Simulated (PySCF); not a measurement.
# F2: electronic excitations at several levels of theory

Aim: compute the electronic excitations of F2 (`FF`) at several levels, and see how far they spread and what each costs.

The runs use PySCF 2.14.0, with density-fitted response routines of our own; the level of theory stands in each step. All values are computed, except where a source is named. Atoms count from 0, in the outputs and in this text.

**Measured values to compare with.**

From NIST CCCBDB Release 22 (SRD 101), experimental dipoles, for the gas: dipole moment 0 D.

NIST CCCBDB Release 22 (SRD 101), experimental polarizabilities reports, for the gas: polarisability 1.16 Å³.

The results are compared with them further down.

## 1. The molecule as given

2 atoms, charge 0, multiplicity 1; geometry from: MMFF94s.

Bonds of the start (Å): F0–F1 1.48.

## 2. Optimising the geometry at PBE0-D3(BJ)/def2-SVP

Job settings and geometry (Å):

```
{"job": {"xc": "PBE0", "basis": "def2-SVP", "d3": "d3bj", "grid": 1, "kind": "geom"}, "charge": 0, "multiplicity": 1}
F      0.740000     0.000000     0.000000
F     -0.740000     0.000000     0.000000
```

Log:

```text
step   0  E = -199.14925648  max force = 0.059803
step   1  E = -199.15472829  max force = 0.027139
step   2  E = -199.14550724  max force = 0.115560
step   3  E = -199.15489395  max force = 0.029131
step   4  E = -199.15575408  max force = 0.003084
step   5  E = -199.15576662  max force = 0.000307
optimisation converged
```

Run time: 1.5 s. Hardware: 1 thread, shared host.

Relaxation path: (the energy doesn't fall at every step)

```
step  energy from step 0 (eV)  largest force component (eV/Å)
   0                   0.0000                          3.0752
   1                  -0.1489                          1.3955
   2                   0.1020                          5.9423
   3                  -0.1534                          1.4980
   4                  -0.1768                          0.1586
   5                  -0.1771                          0.0158
```

The bond:

```
 bond  before (Å)  after (Å)  change (Å)
F0–F1       1.480      1.377      -0.103
```

The final coordinates are the input of the step that follows.

```
                         at the end point           value
  point group (found at 0.08 Å tolerance)             D∞h
rotational constants (GHz, main isotopes)  28.057, 28.057
                        dipole moment (D)            0.00
```

## 3. Excited states and response: CAM-B3LYP/def2-SVPD

Job settings and geometry (Å):

```
{"job": {"kind": "uv", "xc": "CAM-B3LYP", "basis": "def2-SVPD", "ip": true}, "charge": 0, "multiplicity": 1}
F      0.688523    -0.000000    -0.000000
F     -0.688523     0.000000     0.000000
```

With the program's defaults for keys left out, this is: TDDFT CAM-B3LYP/def2-SVPD, vertical, gas phase, core orbitals frozen in the response.

Log:

```text
coarse grid: 2176 points
cycle   1  E = -199.2798321260  dE =  4.402e-02  |g| = 3.022e-01  |ddm| = 1.379e+00
cycle   2  E = -199.2910750419  dE = -1.124e-02  |g| = 1.628e-01  |ddm| = 2.456e-01
cycle   3  E = -199.2946248371  dE = -3.550e-03  |g| = 2.359e-02  |ddm| = 8.222e-02
cycle   4  E = -199.2947059678  dE = -8.113e-05  |g| = 5.703e-03  |ddm| = 1.726e-02
cycle   5  E = -199.2947114535  dE = -5.486e-06  |g| = 3.164e-04  |ddm| = 3.809e-03
final grid: 23208 points
cycle   6  E = -199.3152819023  dE = -8.650e-07  |g| = 8.856e-04  |ddm| = 2.883e-03
cycle   7  E = -199.3152819627  dE = -6.034e-08  |g| = 6.869e-04  |ddm| = 1.005e-03
cycle   8  E = -199.3152820330  dE = -7.038e-08  |g| = 3.701e-05  |ddm| = 3.969e-04
cycle   9  E = -199.3152820332  dE = -1.891e-10  |g| = 7.695e-06  |ddm| = 3.112e-05
converged SCF energy = -199.3152820332

Static polarisability (au): isotropic 8.176, principal 6.215 6.215 12.098

Singlet excitations
state   eV       nm        f      main configurations
  1   4.8515    255.6   0.00005   H->L 0.99
  2   4.8515    255.6   0.00005   H-1->L 0.99
  3   8.7472    141.7   0.00000   H-3->L 0.99
  4   8.7472    141.7   0.00000   H-2->L 0.99
  5  12.8545     96.5   0.00000   H->L+2 0.96
  6  12.8545     96.5   0.00000   H-1->L+2 0.96
  7  13.2523     93.6   0.03409   H->L+1 0.96
  8  13.2523     93.6   0.03409   H-1->L+1 0.96
  9  13.2719     93.4   0.40238   H-4->L 0.44, H->L+3 0.17, H-1->L+4 0.17
 10  13.9635     88.8   0.00000   H->L+4 0.31, H-1->L+3 0.31, H->L+3 0.19

Triplet excitations (Tamm-Dancoff, eV): 3.3898 3.3898 7.3812 7.3812
Vertical ionisation energy (delta-SCF) = 16.1541 eV
Vertical electron affinity (delta-SCF) = 0.3640 eV
```

It took 2.2 s on 1 thread, shared host.

Frontier orbitals and where they lie:

```
orbital      eV             atoms
 HOMO−3  -17.40  F1 50 %, F0 50 %
 HOMO−2  -17.40  F1 50 %, F0 50 %
 HOMO−1  -13.51  F0 50 %, F1 50 %
   HOMO  -13.51  F0 50 %, F1 50 %
   LUMO   -2.40  F1 50 %, F0 50 %
 LUMO+1    3.42  F1 50 %, F0 50 %
 LUMO+2    3.66  F0 50 %, F1 50 %
```

With each of the 10 states as a Gaussian band of 0.4 eV half-width at 1/e, the curve within the window shown has maxima at 256 nm (ε 4) L/(mol cm). Beyond the last state computed it falls off for lack of states. The curve at chosen wavelengths:

nm, ε (L/mol/cm) and a bar:
```
      100        167 ##############################
      108          0 
      115          0 
      123          0 
      131          0 
      138          0 
      146          0 
      153          0 
      161          0 
      169          0 
      176          0 
      184          0 
      192          0 
      199          0 
      207          0 
      215          0 
      222          0 
      230          1 
      238          2 
      245          3 #
      253          4 #
      260          4 #
      268          3 #
      276          2 
      283          1 
      291          0
```

Further results of this job:

```
           property  computed  measured
  dipole moment (D)      0.00      0.00
polarisability (Å³)      1.21      1.16
 HOMO–LUMO gap (eV)     11.11         –
      −ε(HOMO) (eV)     13.51         –
```

Measured: gas; NIST CCCBDB Release 22 (SRD 101), experimental dipoles; gas; NIST CCCBDB Release 22 (SRD 101), experimental polarizabilities.

## 4. Excited states and response: wB97X-D/def2-SVPD

Job settings and geometry (Å):

```
{"job": {"kind": "uv", "xc": "wB97X-D", "basis": "def2-SVPD", "ip": true}, "charge": 0, "multiplicity": 1}
F      0.688523    -0.000000    -0.000000
F     -0.688523     0.000000     0.000000
```

With the program's defaults for keys left out, this is: TDDFT wB97X-D/def2-SVPD, vertical, gas phase, core orbitals frozen in the response.

Log:

```text
coarse grid: 2176 points
cycle   1  E = -199.2635750906  dE =  2.425e-02  |g| = 3.113e-01  |ddm| = 1.391e+00
cycle   2  E = -199.2770144232  dE = -1.344e-02  |g| = 1.568e-01  |ddm| = 2.441e-01
cycle   3  E = -199.2801674191  dE = -3.153e-03  |g| = 1.907e-02  |ddm| = 7.869e-02
cycle   4  E = -199.2802233134  dE = -5.589e-05  |g| = 6.647e-03  |ddm| = 1.551e-02
cycle   5  E = -199.2802308069  dE = -7.494e-06  |g| = 3.624e-04  |ddm| = 4.488e-03
final grid: 23208 points
cycle   6  E = -199.3017208010  dE = -2.422e-05  |g| = 3.357e-03  |ddm| = 2.470e-02
cycle   7  E = -199.3017224298  dE = -1.629e-06  |g| = 2.507e-03  |ddm| = 4.057e-03
cycle   8  E = -199.3017233281  dE = -8.983e-07  |g| = 1.679e-04  |ddm| = 1.470e-03
cycle   9  E = -199.3017233359  dE = -7.846e-09  |g| = 5.222e-05  |ddm| = 2.592e-04
cycle  10  E = -199.3017233364  dE = -4.717e-10  |g| = 2.873e-06  |ddm| = 4.790e-05
converged SCF energy = -199.3017233364

Static polarisability (au): isotropic 8.160, principal 6.235 6.235 12.008

Singlet excitations
state   eV       nm        f      main configurations
  1   4.8827    253.9   0.00006   H-1->L 0.99
  2   4.8827    253.9   0.00006   H->L 0.99
  3   8.7823    141.2   0.00000   H-2->L 0.99
  4   8.7823    141.2   0.00000   H-3->L 0.99
  5  13.3633     92.8   0.00000   H-1->L+2 0.95
  6  13.3633     92.8   0.00000   H->L+2 0.95
  7  13.5002     91.8   0.03275   H-1->L+1 0.96
  8  13.5002     91.8   0.03275   H->L+1 0.96
  9  13.5414     91.6   0.44397   H-4->L 0.48, H->L+4 0.15, H-1->L+3 0.15
 10  14.4501     85.8   0.00000   H-1->L+4 0.46, H->L+3 0.46

Triplet excitations (Tamm-Dancoff, eV): 3.4803 3.4803 7.4663 7.4663
Vertical ionisation energy (delta-SCF) = 16.0639 eV
Vertical electron affinity (delta-SCF) = 0.1620 eV
```

Wall time 2 s (1 thread, shared host).

This run: HOMO -13.91 eV, LUMO -1.68 eV; lowest singlet 4.88 eV.

## 5. Ultraviolet spectrum: LC-wPBE/def2-SVPD

Job settings and geometry (Å):

```
{"job": {"kind": "uv", "xc": "LC-wPBE", "basis": "def2-SVPD", "ip": true}, "charge": 0, "multiplicity": 1}
F      0.688523    -0.000000    -0.000000
F     -0.688523     0.000000     0.000000
```

Level: TDDFT LC-wPBE/def2-SVPD, vertical, gas phase, core orbitals frozen in the response.

Log:

```text
coarse grid: 2176 points
cycle   1  E = -199.2007691325  dE =  6.582e-03  |g| = 3.539e-01  |ddm| = 1.387e+00
cycle   2  E = -199.2192240426  dE = -1.845e-02  |g| = 1.642e-01  |ddm| = 2.772e-01
cycle   3  E = -199.2226016955  dE = -3.378e-03  |g| = 2.127e-02  |ddm| = 7.626e-02
cycle   4  E = -199.2226745432  dE = -7.285e-05  |g| = 7.942e-03  |ddm| = 1.718e-02
cycle   5  E = -199.2226862456  dE = -1.170e-05  |g| = 5.444e-04  |ddm| = 5.589e-03
cycle   6  E = -199.2226863467  dE = -1.012e-07  |g| = 3.350e-05  |ddm| = 6.574e-04
final grid: 23208 points
cycle   7  E = -199.2551254752  dE = -1.114e-05  |g| = 5.330e-03  |ddm| = 1.309e-02
cycle   8  E = -199.2551280652  dE = -2.590e-06  |g| = 3.648e-03  |ddm| = 5.159e-03
cycle   9  E = -199.2551300378  dE = -1.973e-06  |g| = 1.003e-04  |ddm| = 2.089e-03
cycle  10  E = -199.2551300402  dE = -2.365e-09  |g| = 2.858e-05  |ddm| = 1.255e-04
cycle  11  E = -199.2551300404  dE = -1.938e-10  |g| = 2.088e-06  |ddm| = 3.090e-05
converged SCF energy = -199.2551300404

Static polarisability (au): isotropic 8.140, principal 6.291 6.291 11.839

Singlet excitations
state   eV       nm        f      main configurations
  1   4.8809    254.0   0.00004   H-1->L 0.99
  2   4.8809    254.0   0.00004   H->L 0.99
  3   8.7401    141.9   0.00000   H-2->L 0.99
  4   8.7401    141.9   0.00000   H-3->L 0.99
  5  13.1186     94.5   0.00000   H->L+2 0.90
  6  13.1186     94.5   0.00000   H-1->L+2 0.90
  7  13.4334     92.3   0.03806   H-1->L+1 0.90
  8  13.4334     92.3   0.03806   H->L+1 0.90
  9  13.4850     91.9   0.40708   H-4->L 0.45, H-1->L+4 0.17, H->L+3 0.17
 10  14.2299     87.1   0.00000   H-1->L+4 0.49, H->L+3 0.49

Triplet excitations (Tamm-Dancoff, eV): 3.3580 3.3580 7.3159 7.3159
Vertical ionisation energy (delta-SCF) = 16.0668 eV
Vertical electron affinity (delta-SCF) = 0.2538 eV
```

Run time: 2.7 s. Hardware: 1 thread, shared host.

Key values: HOMO -14.72 eV, LUMO -1.07 eV; lowest singlet 4.88 eV.

## 6. Ultraviolet spectrum: PBE0/6-31G*

Job settings and geometry (Å):

```
{"job": {"kind": "uv", "xc": "PBE0", "basis": "6-31G*"}, "charge": 0, "multiplicity": 1}
F      0.688523    -0.000000    -0.000000
F     -0.688523     0.000000     0.000000
```

With the program's defaults for keys left out, this is: TDDFT PBE0/6-31G*, vertical, gas phase, core orbitals frozen in the response.

Log:

```text
coarse grid: 2176 points
cycle   1  E = -199.2906981683  dE =  6.139e-02  |g| = 2.136e-01  |ddm| = 1.454e+00
cycle   2  E = -199.2967707900  dE = -6.073e-03  |g| = 8.950e-02  |ddm| = 1.707e-01
cycle   3  E = -199.2980906199  dE = -1.320e-03  |g| = 3.844e-03  |ddm| = 4.785e-02
cycle   4  E = -199.2980925042  dE = -1.884e-06  |g| = 1.610e-03  |ddm| = 2.893e-03
final grid: 23208 points
cycle   5  E = -199.3084237526  dE = -3.560e-06  |g| = 1.968e-03  |ddm| = 5.017e-03
cycle   6  E = -199.3084240001  dE = -2.475e-07  |g| = 1.554e-03  |ddm| = 1.944e-03
cycle   7  E = -199.3084243667  dE = -3.665e-07  |g| = 1.170e-05  |ddm| = 8.535e-04
cycle   8  E = -199.3084243667  dE = -3.092e-11  |g| = 9.683e-07  |ddm| = 1.050e-05
converged SCF energy = -199.3084243667

Static polarisability (au): isotropic 4.974, principal 2.756 2.756 9.409

Singlet excitations
state   eV       nm        f      main configurations
  1   4.9309    251.4   0.00002   H-1->L 0.98
  2   4.9309    251.4   0.00002   H->L 0.98
  3   8.8629    139.9   0.00000   H-2->L 1.00
  4   8.8629    139.9   0.00000   H-3->L 1.00
  5  15.8486     78.2   0.76740   H-4->L 0.97
  6  26.4017     47.0   0.00000   H-5->L 0.99
  7  33.4209     37.1   0.00375   H-6->L 0.94
  8  37.1163     33.4   0.00000   H-1->L+2 0.47, H->L+1 0.47
  9  37.2479     33.3   0.00000   H->L+2 0.29, H-1->L+1 0.29, H->L+1 0.20
 10  37.2480     33.3   0.00000   H-1->L+2 0.29, H->L+1 0.29, H->L+2 0.20

Triplet excitations (Tamm-Dancoff, eV): 3.3837 3.3837 7.4049 7.4049
```

It took 0.5 s on 1 thread, shared host.

In short: HOMO -10.99 eV, LUMO -2.59 eV; lowest singlet 4.93 eV.

## 7. TDDFT and polarisability: PBE0/def2-SVP

Job settings and geometry (Å):

```
{"job": {"kind": "uv", "xc": "PBE0", "basis": "def2-SVP"}, "charge": 0, "multiplicity": 1}
F      0.688523    -0.000000    -0.000000
F     -0.688523     0.000000     0.000000
```

With the program's defaults for keys left out, this is: TDDFT PBE0/def2-SVP, vertical, gas phase, core orbitals frozen in the response.

Log:

```text
coarse grid: 2176 points
cycle   1  E = -199.1245526616  dE =  5.909e-02  |g| = 2.527e-01  |ddm| = 1.420e+00
cycle   2  E = -199.1315309582  dE = -6.978e-03  |g| = 1.078e-01  |ddm| = 1.677e-01
cycle   3  E = -199.1330548940  dE = -1.524e-03  |g| = 4.093e-03  |ddm| = 4.913e-02
cycle   4  E = -199.1330567294  dE = -1.835e-06  |g| = 2.307e-03  |ddm| = 3.367e-03
final grid: 23208 points
cycle   5  E = -199.1556522168  dE = -1.520e-06  |g| = 1.788e-03  |ddm| = 2.911e-03
cycle   6  E = -199.1556523976  dE = -1.807e-07  |g| = 1.415e-03  |ddm| = 1.931e-03
cycle   7  E = -199.1556527057  dE = -3.081e-07  |g| = 1.261e-05  |ddm| = 8.452e-04
cycle   8  E = -199.1556527057  dE = -2.069e-11  |g| = 4.145e-06  |ddm| = 1.008e-05
converged SCF energy = -199.1556527057

Static polarisability (au): isotropic 4.374, principal 1.971 1.971 9.181

Singlet excitations
state   eV       nm        f      main configurations
  1   4.9710    249.4   0.00012   H-1->L 1.00
  2   4.9710    249.4   0.00012   H->L 1.00
  3   8.8800    139.6   0.00000   H-2->L 1.00
  4   8.8800    139.6   0.00000   H-3->L 1.00
  5  15.8304     78.3   0.84662   H-4->L 0.97
  6  25.6978     48.2   0.00000   H-5->L 0.99
  7  32.8590     37.7   0.00417   H-6->L 0.94
  8  36.2086     34.2   0.00000   H->L+1 0.97
  9  36.2086     34.2   0.00000   H-1->L+1 0.97
 10  36.3944     34.1   0.00000   H->L+3 0.26, H-1->L+4 0.26, H->L+4 0.23

Triplet excitations (Tamm-Dancoff, eV): 3.3998 3.3998 7.4043 7.4043
```

Wall time 0.5 s (1 thread, shared host).

This run: HOMO -11.31 eV, LUMO -2.87 eV; lowest singlet 4.97 eV.

(Part 1 of 2 ends here.)
